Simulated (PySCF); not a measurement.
# COS: coupled-cluster ionisations and excitations

Aim: predict the coupled-cluster ionisations and excitations of COS (`O=C=S`).

The runs use PySCF 2.14.0, with density-fitted response routines of our own; the level of theory stands in each step. All values are computed, except where a source is named. Atoms count from 0, in the outputs and in this text.

## Step 1: Starting geometry

3 atoms, charge 0, multiplicity 1; geometry from: PBE0-D3(BJ)/def2-TZVP.

Bonds of the start (Å): O0–C1 1.15, C1–S2 1.56.

## Step 2: EOM-CCSD: aug-cc-pVTZ

What the job is given:

```
{"job": {"kind": "eom", "basis": "aug-cc-pVTZ", "nip": 2, "nee": 6}, "charge": 0, "multiplicity": 1}
O      0.000000    -0.000000    -1.287422
C      0.000000    -0.000000    -0.135065
S     -0.000000     0.000000     1.422487
```

Level: EOM-CCSD/aug-cc-pVTZ, vertical, frozen core, gas phase.

What will the session give for the following? correlation energy, MP2 and CCSD; T1 diagnostic; first ionisation (EOM-IP-CCSD); lowest singlet (EOM-EE-CCSD). Wanted: correlation energy, MP2 and CCSD; T1 diagnostic; first ionisation; lowest singlet.

The runs gave:

| quantity | value |
| --- | --- |
| correlation energy, MP2 and CCSD | -15.08, -15.13 eV |
| T1 diagnostic | 0.0186 |
| first ionisation (EOM-IP-CCSD) | 11.30 eV |
| lowest singlet (EOM-EE-CCSD) | 5.82 eV |

MP2 recovers 100 % of the CCSD correlation energy. For the hole of the first ionisation, Koopmans' theorem lies 0.16 eV above EOM-IP-CCSD.

**Sources of the measured values.**

Microwave absorption spectroscopy gives ground-state bond lengths of $116 \pm 2$ pm for O–C and $156 \pm 3$ pm for C–S, quoted from earlier work [4]. These margins are unusually wide for microwave work on so small a molecule.

Laser-induced electron diffraction images the molecule within femtoseconds of ionization. For a cold beam of nearly pure ground-state OCS, a fit of scattering theory to the data gives $115 \pm 3$ pm for O–C and $155 \pm 4$ pm for C–S [4]. Both agree with the microwave values within the uncertainties. Freeing the O–S distance in the fit gives 270 pm, which the source takes as a linear molecule without sign of stretching [4].

Infrared spectroscopy of ices gives band positions for OCS in condensed surroundings. The C–O stretch lies at $2049\ \mathrm{cm^{-1}}$ in solid OCS on compact amorphous solid water at 10 K [2], and near $2040\ \mathrm{cm^{-1}}$ for OCS formed in irradiated CO:H$_2$S ice at 6 and 25 K [3]. In irradiated $^{13}$C$^{18}$O:CS$_2$ ice at 7 K, $^{18}$O$^{13}$CS is clearly identified at $1955\ \mathrm{cm^{-1}}$, whereas the $^{18}$OCS feature at $2009\ \mathrm{cm^{-1}}$ overlaps with C$_3$S$_2$ bands [3]. A band at $860\ \mathrm{cm^{-1}}$, seen when OCS and H atoms are codeposited on the water ice at 10 K, is assigned to the C–S stretch [2]. A harmonic calculation on the free molecule should place the C–O stretch higher, because anharmonicity lowers the fundamental by roughly $30\ \mathrm{cm^{-1}}$ and the ice lowers it further.

Infrared measurements in liquid argon give complexation enthalpies, from which energies for the isolated tetrel-bonded complexes are derived with large computed solvation, thermal and zero-point corrections: $-14.1 \pm 0.9$ kJ/mol with trimethylamine and $-13.6 \pm 1.2$ kJ/mol with dimethyl ether [1]. The difference lies within the uncertainties.

The experimental dipole moment, quoted from earlier work, is 0.715 D, described as pointing from O to S [1].

Sources

[1] "A Combined Experimental/Quantum-Chemical Study of Tetrel, Pnictogen, and Chalcogen Bonds of Linear Triatomic Molecules" (2021, doi:10.3390/molecules26226767)
[2] "Successive H-atom addition to solid OCS on compact amorphous solid water" (2021, arXiv:2109.02296)
[3] "Ice origins of OCS and chemistry of CS2-bearing ice mantles" (2024, arXiv:2410.07736)
[4] "Atomic-resolution imaging of carbonyl sulfide by laser-induced electron diffraction" (2019, arXiv:1905.03541)

Timing: the PySCF run behind this (3 atoms in its input) took 13 min of wall time on 4 threads of Arm Neoverse V1. The host was shared, so the time is rough.
